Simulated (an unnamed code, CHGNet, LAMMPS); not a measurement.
Ladder of methods for the elastic constant C44 of corundum (α-Al2O3)

Reference value: 147 GPa (measured, temperature not stated, no zero-point or thermal correction; as tabulated in Oses et al. (2018), arXiv:1811.08464).

Question: What do ionic model lewis1985b, CHGNet 0.3.0, LDA, PBE, PBEsol, r²SCAN, HSE06 give, and how far is each from the reference?

Answer: 
```csv
level (code),value (GPa),cell (Å³/atom),difference (%)
"ionic model lewis1985b (shell model, LAMMPS)",158,7.99,+7.5
CHGNet 0.3.0,104,8.77,-29
LDA (unnamed code),152,8.32,+3.4
PBE (unnamed code),131,8.76,-10.9
PBEsol (unnamed code),141,8.56,-4.1
r²SCAN (unnamed code),150,8.49,+2.0
HSE06 (unnamed code),149,8.46,+1.4
```

The reference's temperature isn't stated, so close values are not ranked against it. Off by more than 25 %, or 35 % on the side where a correction would as a rule narrow the miss (bounds picked here): CHGNet 0.3.0 (-29 %).

The reference isn't brought to a static lattice, while the calculations are for one, so the differences are not the levels' errors alone. A static lattice is as a rule stiffer than a warm one, by over a tenth in soft solids.  Each level is taken at its own relaxed cell. Cutoffs differ between the levels. The unnamed code's density-functional and Hartree–Fock values are scalar-relativistic unless marked +SOC, with PAW data made under PBE.

Empirical potentials (ionic model lewis1985b) are fitted to chosen data: where that held the value shown, agreement is built in, and what lay outside the fit can be far off. CHGNet 0.3.0 is trained on PBE and PBE+U data, so PBE's value is the fairer mark for it: at 104 GPa against 131 GPa it is too soft by that mark too.

Differences are worked out from the printed values.

The unnamed code is a program for electronic structure.
